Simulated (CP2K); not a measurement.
# A workflow on CHClF2 (difluorochloromethane)

Wanted: a structure relaxation (PM6), then the harmonic vibrations of CHClF2 (difluorochloromethane). 

The calculation is run with CP2K 2026.2.

4 further runs of the same task are left out: 1 that didn't finish, 3 set aside as unsound or not needed.

**The experiment to reproduce.**

Active Thermochemical Tables quotes, for the gas at 298.15 K: heat of formation -115.4 kcal/mol.

The results are compared with them further down.

### Step 1. Starting point

CHClF2 has 5 atoms, charge 0, and is taken as a singlet. SMILES: `FC(F)Cl`. The shape is that of a PBE0-D4/def2-TZVP optimisation. The run starts from this shape.

Bond lengths: F1–C2 1.335 Å, C2–F3 1.335 Å, C2–Cl4 1.762 Å, C2–H5 1.091 Å. Angles: F1–C2–F3 108.2°, F1–C2–Cl4 109.8°, F3–C2–Cl4 109.7°, F1–C2–H5 110.0°, F3–C2–H5 110.0°, Cl4–C2–H5 109.1°.

### Step 2. A structure relaxation at PM6 (run 1)

Contents of molecule.pdb:

```
HETATM    1 F    MOL A   1       0.039  -0.568   1.222  1.00  0.00           F
HETATM    2 C    MOL A   1       0.109   0.024   0.028  1.00  0.00           C
HETATM    3 F    MOL A   1       0.844  -0.746  -0.777  1.00  0.00           F
HETATM    4 Cl   MOL A   1      -1.511   0.209  -0.641  1.00  0.00          CL
HETATM    5 H    MOL A   1       0.569   1.008   0.126  1.00  0.00           H
END
```

Contents of molecule.inp:

```
&GLOBAL
    PROJECT_NAME molecule
    RUN_TYPE GEO_OPT
    PRINT_LEVEL LOW
&END GLOBAL
&FORCE_EVAL
    METHOD QUICKSTEP
    &DFT
        &QS
            METHOD PM6
            EPS_DEFAULT 1.0E-10
            &SE
                &COULOMB
                    CUTOFF [angstrom] 50
                    RC_RANGE [angstrom] 0
                &END COULOMB
                &EXCHANGE
                    CUTOFF [angstrom] 50
                    RC_RANGE [angstrom] 0
                &END EXCHANGE
            &END SE
        &END QS
        &POISSON
            PERIODIC NONE
            POISSON_SOLVER ANALYTIC
        &END POISSON
        &SCF
            SCF_GUESS ATOMIC
            EPS_SCF 1.0E-07
            MAX_SCF 80
            ADDED_MOS 2
            &DIAGONALIZATION
                ALGORITHM STANDARD
            &END DIAGONALIZATION
            &MIXING
                METHOD DIRECT_P_MIXING
                ALPHA 0.4
            &END MIXING
        &END SCF
        &PRINT
            &MOMENTS
                PERIODIC F
                REFERENCE COM
                MAX_MOMENT 1
            &END MOMENTS
            &MULLIKEN OFF
            &END MULLIKEN
            &HIRSHFELD OFF
            &END HIRSHFELD
        &END PRINT
    &END DFT
    &SUBSYS
        &CELL
            ABC 18.4 17.8 18
            PERIODIC NONE
        &END CELL
        &TOPOLOGY
            COORD_FILE_NAME molecule.pdb
            COORD_FILE_FORMAT PDB
            CONN_FILE_FORMAT OFF
            &CENTER_COORDINATES
            &END CENTER_COORDINATES
        &END TOPOLOGY
    &END SUBSYS
&END FORCE_EVAL
&MOTION
    &GEO_OPT
        OPTIMIZER BFGS
        MAX_ITER 100
        MAX_FORCE 1.0E-04
        RMS_FORCE 6.7E-05
    &END GEO_OPT
    &PRINT
        &TRAJECTORY
            &EACH
                GEO_OPT 1
            &END EACH
        &END TRAJECTORY
        &FORCES ON
            &EACH
                GEO_OPT 1
            &END EACH
        &END FORCES
        &RESTART OFF
        &END RESTART
        &RESTART_HISTORY OFF
        &END RESTART_HISTORY
    &END PRINT
&END MOTION
```

On the command line:

```bash
$ OMP_NUM_THREADS=1 cp2k.psmp -i molecule.inp -o molecule.out
```

The log of the run:

```text
CP2K| version string:                                       CP2K version 2026.2
[...]
 GLOBAL| Method name                                                        CP2K
[...]
 GLOBAL| Run type                                                        GEO_OPT
[...]
                             - Atoms:                                          5
[...]
                             - Spherical basis functions:                     22
[...]
 Number of electrons:                                                         26
[...]
     1 P_Mix/Diag. 0.40E+00    0.0     0.73108637       -45.6389194864 -4.56E+01
[...]
  *** SCF run converged in    25 steps ***
[...]
 ENERGY| Total FORCE_EVAL ( QS ) energy [hartree]            -48.992172460969101
[...]
 OPT| Step number                                                              0
[...]
 OPT| Total energy [hartree]                                      -48.9921724610
[...]
 OPT| Step number                                                              5
[...]
 OPT| Total energy [hartree]                                      -48.9948576072
[...]
 OPT| Step number                                                              6
[...]
 OPT| Total energy [hartree]                                      -48.9948577478
[...]
 ***                    GEOMETRY OPTIMIZATION COMPLETED                      ***
[...]
    10 DIIS/Diag.  0.47E-07    0.0     0.00000005       -48.9948577478 -9.95E-14
  *** SCF run converged in    10 steps ***
  Core-core repulsion energy [eV]:                           1622.14881025031536
  Core Hamiltonian energy [eV]:                             -2198.71337600285506
  Two-electron integral energy [eV]:                        -1513.30663083772697
  Electronic energy [eV]:                                   -2955.36669142171831
  Total energy [eV]:                                        -1333.21788117140318
  Atomic reference energy [eV]:                              1328.23835057707129
  Heat of formation [kcal/mol]:                              -114.83071254901260
[...]
 SE_DIPOLE| Moment [Debye]         -0.78109307      -1.52472985      -0.17900463
 SE_DIPOLE| Derivative [a.u.]       0.00000000       0.00000000       0.00000000
 ENERGY| Total FORCE_EVAL ( QS ) energy [hartree]            -48.994857747750245
[...]
```

Wall time 1 s (1 thread of Intel Xeon Platinum 8488C (Sapphire Rapids), shared host); peak memory 0.19 GiB.

Steps, from the record of the run:

```tsv
step	energy from the first frame kept (eV)	largest force (eV/Å)
1	0.0000	0.4419
2	-0.0131	0.1567
3	-0.0137	0.0888
4	-0.0139	0.0431
5	-0.0139	0.0146
6	-0.0139	0.0054
7	-0.0139	0.0054
```

After the run. Bond lengths: F1–C2 1.348 Å, C2–F3 1.348 Å, C2–Cl4 1.789 Å, C2–H5 1.113 Å. Angles: F1–C2–F3 102.6°, F1–C2–Cl4 109.8°, F3–C2–Cl4 109.8°, F1–C2–H5 111.5°, F3–C2–H5 111.5°, Cl4–C2–H5 111.3°.

### Step 3. Vibrational wavenumbers at PM6 (run 2)

Contents of molecule.pdb:

```
HETATM    1 F    MOL A   1       9.590   8.166   9.979  1.00  0.00           F
HETATM    2 C    MOL A   1       9.639   8.822   8.801  1.00  0.00           C
HETATM    3 F    MOL A   1      10.374   7.993   8.033  1.00  0.00           F
HETATM    4 Cl   MOL A   1       7.990   8.973   8.124  1.00  0.00          CL
HETATM    5 H    MOL A   1      10.125   9.818   8.909  1.00  0.00           H
END
```

Contents of gas.inp:

```
&GLOBAL
 PROJECT gas
 RUN_TYPE VIBRATIONAL_ANALYSIS
 PRINT_LEVEL LOW
&END

&FORCE_EVAL
 METHOD QS
 &DFT
  &QS
   METHOD PM6
   EPS_DEFAULT 1.0E-10
   &SE
    &COULOMB
     CUTOFF [angstrom] 50
     RC_RANGE [angstrom] 0
    &END
    &EXCHANGE
     CUTOFF [angstrom] 50
     RC_RANGE [angstrom] 0
    &END
   &END
  &END
  &POISSON
   PERIODIC NONE
   POISSON_SOLVER ANALYTIC
  &END
  &SCF
   SCF_GUESS ATOMIC
   EPS_SCF 1.0E-08
   MAX_SCF 80
   ADDED_MOS 2
   &DIAGONALIZATION
    ALGORITHM STANDARD
   &END
   &MIXING
    METHOD DIRECT_P_MIXING
    ALPHA 0.4
   &END
  &END
  &PRINT
   &MOMENTS
    PERIODIC F
    REFERENCE COM
    MAX_MOMENT 1
   &END
   &MULLIKEN OFF
   &END
   &HIRSHFELD OFF
   &END
  &END
 &END
 &SUBSYS
  &CELL
   ABC 18.4 17.8 17.9
   PERIODIC NONE
  &END
  &TOPOLOGY
   COORD_FILE_NAME molecule.pdb
   COORD_FILE_FORMAT PDB
   CONN_FILE_FORMAT OFF
   &CENTER_COORDINATES
   &END
  &END
 &END
&END

&VIBRATIONAL_ANALYSIS
 DX 0.01
 INTENSITIES T
 NPROC_REP 1
 &PRINT
  &PROGRAM_RUN_INFO ON
  &END
 &END
&END
```

On the command line:

```bash
$ OMP_NUM_THREADS=1 cp2k.psmp -i gas.inp > gas.out 2>&1
```

The log of the run:

```text
CP2K| version string:                                       CP2K version 2026.2
[...]
 GLOBAL| Method name                                                        CP2K
[...]
 GLOBAL| Run type                                           VIBRATIONAL_ANALYSIS
[...]
                             - Atoms:                                          5
[...]
                             - Spherical basis functions:                     22
[...]
  Dipole moment [Debye]
    X=    0.00122901 Y=   -0.00165373 Z=    0.00072268     Total=     0.00218348
 VIB|
[...]
 VIB|Frequency (cm^-1)  3.5037119009E+02    4.1229758520E+02    5.5913852400E+02
 VIB|IR int (KM/Mole)   3.8217300404E+00    1.6946882003E+00    1.5113454003E+01
[...]
 VIB|Frequency (cm^-1)  7.6313063477E+02    1.1190470200E+03    1.1411520803E+03
 VIB|IR int (KM/Mole)   1.7278684936E+02    6.5670558670E+00    3.4045597353E+01
[...]
 VIB|Frequency (cm^-1)  1.2021576793E+03    1.2573324641E+03    2.6154781416E+03
 VIB|IR int (KM/Mole)   1.4991418262E+02    1.1959627186E+02    7.5051354265E+01
[...]
```

Wall time 1.8 s (1 thread of Intel Xeon Platinum 8488C (Sapphire Rapids), shared host); peak memory 0.19 GiB.

### Step 4. Results

| quantity | value |
| --- | --- |
| run 1, PM6: total energy at the end | -48.99486 Eh |
| run 1, PM6: dipole moment | 1.72 D |
| run 1, PM6: heat of formation | -114.8 kcal/mol |
| run 2, PM6: lowest harmonic wavenumber | 350 cm⁻¹ |
| run 2, PM6: highest harmonic wavenumber | 2615 cm⁻¹ |
| run 2, PM6: zero-point energy | 56.3 kJ/mol |

In words: The optimisation (run 1, PM6) took 6 steps. The measured heat of formation at 298 K is -115.4 kcal/mol (Active Thermochemical Tables); the method is off by +0.6 kcal/mol. All 9 modes (run 2, PM6) are real, so the shape is a minimum at this level.
